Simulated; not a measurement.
# CH₂Li (doublet): wave-function methods side by side at scale of all distances = 1.721, 6-31G, part 2 of 2

Gaussian basis; 6-31G, core rule «outside noble gas», up to 2 orbitals frozen. Earlier steps stand in the parts before.

## Step 11: CASSCF and MRCISD+Q, 3 electrons in 3 orbitals

Input file in.yaml:

```yaml
crystal:
  periodic: [false, false, false]
  atoms:
    - {symbol: C, position_ang: [0.000000, 0.000000, 0.977546]}
    - {symbol: Li, position_ang: [0.000000, 0.000000, -2.307869]}
    - {symbol: H, position_ang: [0.000000, 1.507871, 2.122105]}
    - {symbol: H, position_ang: [0.000000, -1.507871, 2.122105]}
basis:
  gaussian: {orbitals: 6-31G}
magnetization: {spin_polarized: false, initial_magnetization: 1}
correlation: {method: fic_mrcisd_q, electrons: outside_noble_gas, active_space: {window: {electrons: 3, orbitals: 3}}}
```

On the command line:

```
> dft run in.yaml --threads 1 --pin off --events-out ev --progress --plain --max-ram 2393MiB
```

The log of the run (excerpt; [...] marks lines left out):

```text
Functional definition: HF
  name "HF"
  cite "Fock, Z. Phys. 61, 126 (1930) doi:10.1007/BF01340294"
  parent pbe
[...]
317 factors; integrals over basis functions are off by at most 1.6e-4 eV
[...]
mean field -1253.98931374 eV, -46.0832572954 hartree, gradient 6.6e-6 eV, S^2 0.750000; 7 other end points of the search recorded, 0 dependent functions left out
reference -1253.98931374 eV, -46.0832572954 hartree; 6, 5 occupied and 16, 17 virtual orbitals, 317 factors
state -1255.27113084 eV, -46.1303632051 hartree
contracted CI cycle   1: correlation 0.00000000 eV, 0.0000000000 hartree, residual 9.60e0 eV
contracted CI cycle   2: correlation -2.28523546 eV, -0.0839808542 hartree, residual 2.70e0 eV
contracted CI cycle   3: correlation -2.56603715 eV, -0.0943001260 hartree, residual 1.32e0 eV
contracted CI cycle   4: correlation -2.62659364 eV, -0.0965255359 hartree, residual 5.80e-1 eV
[...]
contracted CI cycle   4: correlation -2.73819352 eV, -0.1006267558 hartree, residual 3.64e-1 eV
contracted CI cycle   5: correlation -2.74223216 eV, -0.1007751732 hartree, residual 1.31e-1 eV
contracted CI cycle   6: correlation -2.74285393 eV, -0.1007980228 hartree, residual 6.46e-2 eV
contracted CI cycle   7: correlation -2.74299744 eV, -0.1008032968 hartree, residual 3.27e-2 eV
contracted CI cycle   8: correlation -2.74303575 eV, -0.1008047044 hartree, residual 1.48e-2 eV
contracted CI cycle   9: correlation -2.74304343 eV, -0.1008049868 hartree, residual 6.37e-3 eV
contracted CI cycle  10: correlation -2.74304472 eV, -0.1008050341 hartree, residual 2.41e-3 eV
contracted CI cycle  11: correlation -2.74304490 eV, -0.1008050409 hartree, residual 9.34e-4 eV
state -1254.96745205 eV, -46.1192032152 hartree; corrected -1258.08602286 eV, -46.2338085787 hartree
state -1255.27113084 eV, -46.1303632051 hartree; corrected -1258.31662496 eV, -46.2422830498 hartree
Total energy: -1258.31662496 eV, -46.2422830498 hartree
```

It took 0.78 s on 1 thread of Arm Neoverse V2, shared host.

From the report: 5 determinants; active occupations 1.80, 1.00, 0.20.

## Step 12: CASSCF and NEVPT2, 3 electrons in 3 orbitals

Changes to in.yaml since step 11:

```diff
@@ -10,2 +10,2 @@
 magnetization: {spin_polarized: false, initial_magnetization: 1}
-correlation: {method: fic_mrcisd_q, electrons: outside_noble_gas, active_space: {window: {electrons: 3, orbitals: 3}}}
+correlation: {method: sc_nevpt2, electrons: outside_noble_gas, active_space: {window: {electrons: 3, orbitals: 3}}}
```

The command is unchanged.

The log of the run (excerpt; [...] marks lines left out):

```text
Functional definition: HF
  name "HF"
  cite "Fock, Z. Phys. 61, 126 (1930) doi:10.1007/BF01340294"
  parent pbe
[...]
317 factors; integrals over basis functions are off by at most 1.6e-4 eV
[...]
mean field -1253.98931374 eV, -46.0832572954 hartree, gradient 6.6e-6 eV, S^2 0.750000; 7 other end points of the search recorded, 0 dependent functions left out
reference -1253.98931374 eV, -46.0832572954 hartree; 6, 5 occupied and 16, 17 virtual orbitals, 317 factors
state -1255.27113084 eV, -46.1303632051 hartree
state -1255.27113084 eV, -46.1303632051 hartree; corrected -1257.20343773 eV, -46.2013741733 hartree
state -1253.91139320 eV, -46.0803937683 hartree
state -1253.91139320 eV, -46.0803937683 hartree; corrected -1256.47967607 eV, -46.1747764231 hartree
state -1255.27113084 eV, -46.1303632051 hartree; corrected -1257.20343773 eV, -46.2013741733 hartree
state -1254.96745205 eV, -46.1192032152 hartree
state -1254.96745205 eV, -46.1192032152 hartree; corrected -1256.86255098 eV, -46.1888468167 hartree
state -1255.27113084 eV, -46.1303632051 hartree; corrected -1257.20343773 eV, -46.2013741733 hartree
Total energy: -1257.20343773 eV, -46.2013741733 hartree
```

Wall time 0.42 s (1 thread of Arm Neoverse V2, shared host).

From the report: 5 determinants; active occupations 1.80, 1.00, 0.20.

## Step 13: Full CI

Changes to in.yaml since step 12:

```diff
@@ -10,2 +10,2 @@
 magnetization: {spin_polarized: false, initial_magnetization: 1}
-correlation: {method: sc_nevpt2, electrons: outside_noble_gas, active_space: {window: {electrons: 3, orbitals: 3}}}
+correlation: {method: fci, electrons: outside_noble_gas}
```

The command is unchanged.

The log of the run (excerpt; [...] marks lines left out):

```text
Functional definition: HF
  name "HF"
  cite "Fock, Z. Phys. 61, 126 (1930) doi:10.1007/BF01340294"
  parent pbe
[...]
496 factors; integrals over basis functions are off by at most 2.0e-7 eV
[...]
mean field -1253.98936323 eV, -46.0832591141 hartree, gradient 6.6e-6 eV, S^2 0.750000; 7 other end points of the search recorded, 0 dependent functions left out
determinant -1253.98936323 eV, -46.0832591141 hartree, with singles and doubles -1257.96916447 eV, -46.2295141120 hartree
determinant -1253.38388846 eV, -46.0610083268 hartree, with singles and doubles -1257.79177242 eV, -46.2229950747 hartree
determinant -1251.59119356 eV, -45.9951280043 hartree, with singles and doubles -1255.97194829 eV, -46.1561177713 hartree
determinant -1253.98936323 eV, -46.0832591141 hartree, with singles and doubles -1257.99079668 eV, -46.2303090811 hartree
determinant -1253.38388846 eV, -46.0610083268 hartree, with singles and doubles -1257.79300342 eV, -46.2230403128 hartree
unrestricted determinant -1255.28860338 eV, -46.1310053090 hartree, S^2 2.0422
2 core orbitals not correlated: weight in the atoms' cores, before any rotation towards them, 1.000 or more for the frozen orbitals, at most 0.000 for the correlated occupied ones
reference -1253.98936323 eV, -46.0832591141 hartree; 4, 3 occupied and 16, 17 virtual orbitals, 496 factors
state -1258.29569878 eV, -46.2415140266 hartree
Total energy: -1258.29569878 eV, -46.2415140266 hartree
```

Run time: 29 s. Hardware: 1 thread of Arm Neoverse V2, shared host; peak memory 0.31 GiB.

From the report: 1,370,468 determinants, symmetry B1.

## Step 14: Natural occupations

Natural occupations of the FCI state about the gap (report; correlated orbitals 1 to 10): 1.935, 1.793, 1.786, 0.984, 0.205, 0.159, 0.097, 0.016, 0.008, 0.007. The count of effectively unpaired electrons, Σ n²(2 − n)², is 1.56; a single determinant of this spin has 1.

## Step 15: Misses and costs

The yardstick is full CI for this spin, exact in this basis with these frozen cores. Rows without a time come out of other runs: HF, MP2 and CCSD of CCSD(T), CCSDT of CCSDT(Q), CASSCF and MRCISD of the multireference runs.

Differences are taken before rounding.

```
       method  energy from the lowest RHF (meV)  from FCI (meV)    time
          RHF                               0.0         +4306.4        
          UHF                           -1299.2         +3007.1        
         RMP2                           -2781.3         +1525.1        
         UMP2                           -2693.3         +1613.0        
         CISD                           -3627.6          +678.8   0.6 s
        RCCSD                           -4001.5          +304.8        
        UCCSD                           -3951.3          +355.0        
     RCCSD(T)                           -4237.7           +68.7   1.1 s
     UCCSD(T)                           -4110.1          +196.3    12 s
      BCCD(T)                           -4219.1           +87.3   1.3 s
       RCCSDT                           -4287.4           +19.0        
       UCCSDT                           -4259.1           +47.3        
       CISDTQ                           -4263.4           +42.9   6.5 s
    RCCSDT(Q)                           -4302.8            +3.6   3.7 s
    UCCSDT(Q)                           -4288.7           +17.7    18 s
      RCCSDTQ                           -4305.0            +1.4    30 s
  CASSCF pair                           -1281.8         +3024.6        
  NEVPT2 pair                           -3214.1         +1092.3  0.42 s
  MRCISD pair                           -3924.5          +381.8        
MRCISD+Q pair                           -4327.3           -20.9  0.78 s
          FCI                           -4306.4               0    29 s
```

Among the levels timed on like hardware and quicker than the yardstick, those that no quicker one beats, quickest first: NEVPT2 pair (0.42 s, +1092.3 meV); CISD (0.6 s, +678.8 meV); MRCISD+Q pair (0.78 s, -20.9 meV); RCCSDT(Q) (3.7 s, +3.6 meV).


## Step 16: Outcome

The summary covers parts 1 to 2.

```
                         quantity                                                         value
         FCI below the RHF energy                                                    -4.3064 eV
                    RMP2 from FCI                                                   +1525.1 meV
                    UMP2 from FCI                                                   +1613.0 meV
                   RCCSD from FCI                                                    +304.8 meV
                RCCSD(T) from FCI                                                     +68.7 meV
                UCCSD(T) from FCI                                                    +196.3 meV
               RCCSDT(Q) from FCI                                                      +3.6 meV
               UCCSDT(Q) from FCI                                                     +17.7 meV
             NEVPT2 pair from FCI                                                   +1092.3 meV
           MRCISD+Q pair from FCI                                                     -20.9 meV
levels within 1 kcal/mol (43 meV)  RCCSDT, CISDTQ, RCCSDT(Q), UCCSDT(Q), RCCSDTQ, MRCISD+Q pair
                    T1 diagnostic                                                         0.074
   effectively unpaired electrons                                                          1.56
```

In words: RCCSD(T) misses by +68.7 meV, 1.6 % of the correlation energy. CCSD(T) misses by +68.7 meV on the restricted determinant and by +196.3 meV on the unrestricted one; the two need not hold the same state or core. MRCISD+Q pair falls below full CI: the +Q correction isn't variational, and the cores differ from full CI's. The occupations show some static correlation. Of the multireference levels listed MRCISD+Q pair comes nearest in total energy (-20.9 meV), which doesn't show that its space is the better one. These misses are within one basis, not against nature; the frozen cores of restricted and unrestricted runs differ, which can shift their rows.

For cost: RCCSDT(Q) gets within 3.6 meV in 3.7 s, where FCI took 29 s; the quickest level in the cost chart, NEVPT2 pair, takes 0.42 s and misses by 1092.3 meV.
